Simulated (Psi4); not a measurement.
# NClO (nitrosyl chloride) at PBE0/cc-pVTZ

What is the energy change on altering one bond length of NClO (nitrosyl chloride) at PBE0/cc-pVTZ? 

The calculation is run with Psi4 1.11.

21 further runs of the same task are left out: 21 that didn't finish.

**The experiment to reproduce.**

From NIST CCCBDB, for the gas: dipole moment 1.9 D.

The runs below are set against these values where they give the same quantity.

## (1) The structure to begin with

NClO has 3 atoms, charge 0, and is taken as a singlet. As SMILES, `O=NCl`. The shape is that of a PBE0-D4/def2-TZVP optimisation.

Bond lengths: O1–N2 1.127 Å, N2–Cl3 1.944 Å. Angles: O1–N2–Cl3 113.9°.

## (2) Energy and forces at PBE0/cc-pVTZ

File clno.xyz:

```xyz
3
ClNO
O      1.000080    -0.338330     0.513880
N      0.052050    -0.599550    -0.035840
Cl    -1.052130     0.937900    -0.478040
```

File clno.py:

```python
import psi4

psi4.set_memory(2200000000)
psi4.set_num_threads(1)
psi4.core.set_output_file('psi4.out', False)

with open('clno.xyz') as f:
    atoms = ''.join(f.readlines()[2:])
m = psi4.geometry('0 1\n' + atoms + 'symmetry c1\nno_reorient\nno_com')

psi4.set_options({
    'basis': 'cc-pVTZ',
    'puream': True,
    'e_convergence': 1e-09,
    'd_convergence': 1e-08,
    'scf_type': 'pk',
    'dft_radial_points': 99,
    'dft_spherical_points': 590,
})

e_tot, wfn = psi4.gradient("pbe0", molecule=m, return_wfn=True)
psi4.oeprop(wfn, "QUADRUPOLE", "DIPOLE", "MULLIKEN_CHARGES")
print('gradient / Eh bohr^-1')
print(e_tot.np.round(6))
print(f'energy = {wfn.energy():.10f} Eh')
```

Started as:

```sh
$ python clno.py
```

psi4.out:

```text
[...]
  Running in c1 symmetry.
[...]
  Nuclear repulsion =   86.249462462367376
[...]
  Multiplicity = 1
[...]
  Nalpha       = 16
  Nbeta        = 16
[...]
    Number of basis functions: 94
[...]
   @RKS iter   1:  -589.82812176234131   -3.07542e-01   3.55942e-03 ADIIS/DIIS
[...]
   @RKS iter  12:  -589.86890762084010   -1.59162e-12   2.04509e-09 DIIS
[...]
    Orbital Energies [Eh]
    ---------------------
    Doubly Occupied:
       1A   -101.728846     2A    -19.382950     3A    -14.617484
       4A     -9.531677     5A     -7.265825     6A     -7.259613
       7A     -7.257911     8A     -1.346763     9A     -0.856754
      10A     -0.726847    11A     -0.589580    12A     -0.585312
      13A     -0.561759    14A     -0.336693    15A     -0.330130
      16A     -0.314681
[...]
  @RKS Final Energy:  -589.86890762084010
   => Energetics <=
    Nuclear Repulsion Energy =             86.2494624623673758
    One-Electron Energy =                -983.6301826184890160
    Two-Electron Energy =                 340.2521316063018730
    DFT Exchange-Correlation Energy =     -32.7403190710202949
    Empirical Dispersion Energy =           0.0000000000000000
    VV10 Nonlocal Energy =                  0.0000000000000000
    Total Energy =                       -589.8689076208401048
[...]
  -Total Gradient:
     Atom            X                  Y                   Z
    ------   -----------------  -----------------  -----------------
       1       -0.001399555457    -0.000473646673    -0.000821004693
       2        0.000223383377     0.002185069722     0.000357902906
       3        0.001173170238    -0.001707898085     0.000461829191
[...]
 Multipole Moments:
 ------------------------------------------------------------------------------------
     Multipole            Electronic (a.u.)      Nuclear  (a.u.)        Total (a.u.)
 ------------------------------------------------------------------------------------
 L = 1.  Multiply by 2.5417464519 to convert [e a0] to [Debye]
 Dipole X            :         18.4971676          -17.9924982            0.5046694
 Dipole Y            :        -17.5384557           17.0846549           -0.4538009
 Dipole Z            :          8.2914308           -8.0625543            0.2288765
 Magnitude           :                                                    0.7162478
 L = 2.  Multiply by 1.3450342976 to convert [e a0^2] to [Debye ang]
 Quadrupole XX       :       -113.5008780           95.8433183          -17.6575598
 Quadrupole XY       :         70.4485864          -70.3527588            0.0958277
[...]
  Mulliken Charges: (a.u.)
   Center  Symbol    Alpha    Beta     Spin     Total
       1     O     3.97190  3.97190  0.00000  0.05620
       2     N     3.43427  3.43427  0.00000  0.13146
       3    CL     8.59383  8.59383  0.00000 -0.18766
   Total alpha = 16.00000, Total beta = 16.00000, Total charge =  0.00000
```

Standard output:

```text
gradient / Eh bohr^-1
[[-0.0014   -0.000474 -0.000821]
 [ 0.000223  0.002185  0.000358]
 [ 0.001173 -0.001708  0.000462]]
energy = -589.8689076208 Eh
```

Wall time 20 s (1 thread of Intel Xeon Platinum 8488C (Sapphire Rapids), shared host); peak memory 0.96 GiB.

## (3) The distorted shape

File calc.dat:

```
memory 2.2 GB

molecule molecule1 {
  O
  N 1 1.126583
  Cl 2 4.2764 1 113.93011
  symmetry c1
  no_reorient
  no_com
}

set {
  basis cc-pVTZ
  puream true
  e_convergence 1e-09
  d_convergence 1e-08
  scf_type pk
  dft_radial_points 99
  dft_spherical_points 590
}

E, wfn = gradient("pbe0", return_wfn=True)
oeprop(wfn, "MAYER_INDICES", "QUADRUPOLE", "DIPOLE", title="PBE0")
```

Started as:

```sh
$ psi4 calc.dat calc.out -n 1
```

calc.out:

```text
[...]
  Running in c1 symmetry.
[...]
  Nuclear repulsion =   55.886654788440893
[...]
  Multiplicity = 1
[...]
  Nalpha       = 16
  Nbeta        = 16
[...]
    Number of basis functions: 94
[...]
   @RKS iter   1:  -589.57154519227583   -3.15181e-01   4.77678e-03 DIIS/ADIIS
[...]
   @RKS iter  90:  -589.77008488749982   -1.80876e-10   3.55065e-09 DIIS
[...]
    Orbital Energies [Eh]
    ---------------------
    Doubly Occupied:
       1A   -101.660457     2A    -19.499714     3A    -14.680781
       4A     -9.462548     5A     -7.197716     6A     -7.189312
       7A     -7.189303     8A     -1.429248     9A     -0.820559
      10A     -0.735842    11A     -0.661756    12A     -0.659694
      13A     -0.620522    14A     -0.262388    15A     -0.262366
      16A     -0.259152
[...]
  @RKS Final Energy:  -589.77008488749982
   => Energetics <=
    Nuclear Repulsion Energy =             55.8866547884408931
    One-Electron Energy =                -922.9757444255504879
    Two-Electron Energy =                 309.9580280275160362
    DFT Exchange-Correlation Energy =     -32.6390232779062117
    Empirical Dispersion Energy =           0.0000000000000000
    VV10 Nonlocal Energy =                  0.0000000000000000
    Total Energy =                       -589.7700848874998201
[...]
  -Total Gradient:
     Atom            X                  Y                   Z
    ------   -----------------  -----------------  -----------------
       1       -0.001191146126     0.062405186251     0.000000002306
       2       -0.006473890399    -0.058660914572     0.000000000585
       3        0.007664386661    -0.003744901485    -0.000000002890
[...]
 Multipole Moments:
 ------------------------------------------------------------------------------------
     Multipole            Electronic (a.u.)      Nuclear  (a.u.)        Total (a.u.)
 ------------------------------------------------------------------------------------
 L = 1.  Multiply by 2.5417464519 to convert [e a0] to [Debye]
 Dipole X            :         -1.3007022           -1.6562302           -2.9569324
 Dipole Y            :          0.7273987            0.9937779            1.7211767
 Dipole Z            :          0.0000002            0.0000000            0.0000002
 Magnitude           :                                                    3.4213884
 L = 2.  Multiply by 1.3450342976 to convert [e a0^2] to [Debye ang]
 Quadrupole XX       :       -449.6461651          434.8720261          -14.7741390
 Quadrupole XY       :        258.4823706         -259.8290659           -1.3466953
[...]
```

It took 38 s on 1 thread of Intel Xeon Platinum 8488C (Sapphire Rapids), shared host; peak memory 0.86 GiB.

## (4) Summary of results

Level: PBE0/cc-pVTZ.

| quantity | value |
| --- | --- |
| first shape: total energy | -589.86891 Eh |
| first shape: dipole moment | 1.82 D |
| first shape: HOMO energy | -8.56 eV |
| first shape: LUMO energy | -3.58 eV |
| first shape: HOMO–LUMO gap | 4.98 eV |
| first shape: largest force on an atom | 0.114 eV/Å |
| distorted shape: total energy | -589.77008 Eh |
| distorted shape: dipole moment | 8.70 D |
| distorted shape: HOMO energy | -7.05 eV |
| distorted shape: LUMO energy | -6.03 eV |
| distorted shape: HOMO–LUMO gap | 1.03 eV |
| distorted shape: largest force on an atom | 3.210 eV/Å |
| energy change with the N2–Cl3 bond stretched from 1.944 to 4.276 Å | 2.689 eV |

In words: One bond (distorted shape) is far stretched, which a spin-restricted single reference describes badly; a broken-symmetry solution may lie lower. With the N2–Cl3 bond stretched from 1.944 to 4.276 Å the energy rises by 2.69 eV (62 kcal/mol). A restricted reference can't describe the breaking bond well at this length. The measured dipole moment is 1.90 D (NIST CCCBDB); the computed value is 0.08 D (4 %) too low.
